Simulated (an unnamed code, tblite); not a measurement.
## How well does each level of theory give the band gap of tetradymite Sb2Te3?

Reference value: 0.3 eV (measured, temperature not stated, not corrected to a static lattice, compiled measured gap; kind and temperature not stated, our sources range from 0.17 to 0.30; as tabulated in Kothakonda et al. (2022), arXiv:2208.02841).

| level (code) | value (eV) | cell (Å³/atom) | difference (eV) |
|---|---|---|---|
| GFN1-xTB (tblite) | 0.82 | 29.56 | +0.52 |
| LDA+SOC (unnamed code) | 0.09 (indirect) | 31.75 | -0.21 |
| PBE+SOC (unnamed code) | 0.10 (indirect) | 31.75 | -0.20 |
| PBEsol+SOC (unnamed code) | 0.10 (indirect) | 31.75 | -0.20 |
| r²SCAN+SOC (unnamed code) | 0.13 (indirect) | 31.75 | -0.17 |
| HSE06+SOC (unnamed code) | 0.18 | 31.75 | -0.12 |
| PBE0+SOC (unnamed code) | 0.41 (indirect) | 31.75 | +0.11 |

Leaving aside GFN1-xTB (doubt noted below): Once the reference is moved by up to 0.15 eV (a margin picked here for doubts on the reference and the settings, and for temperature and zero-point motion) and values within 0.03 eV count as equal, the nearest can be PBE0+SOC (+0.11 eV), HSE06+SOC (-0.12 eV), r²SCAN+SOC (-0.17 eV), PBE+SOC (-0.20 eV) or PBEsol+SOC (-0.20 eV).

Semilocal Kohn–Sham gaps run low as a rule, and all computed gaps are for a static lattice, while measured ones hold electron–phonon shifts unless said otherwise. Spin–orbit coupling is included only where a level's name says +SOC; with heavier elements it mostly lowers gaps and can invert bands.  GFN1-xTB: the gap is read on the k mesh or supercell of the run alone and can be too large. GFN1-xTB: the method was fitted mainly to molecules. Values are at the measured cell (atoms relaxed with PBEsol); GFN1-xTB at the level's own equilibrium cell. The HSE06+SOC and PBE0+SOC gaps are read on a 6×6×6 k mesh alone, which can miss the true band edges, so they can be too large. The semilocal levels ran on a 10×10×10 mesh, and cutoffs differ too. The unnamed code's density-functional and Hartree–Fock values are scalar-relativistic unless marked +SOC, with PAW data made under PBE.

Differences are worked out from the printed values.

The unnamed code is a program for electronic structure.
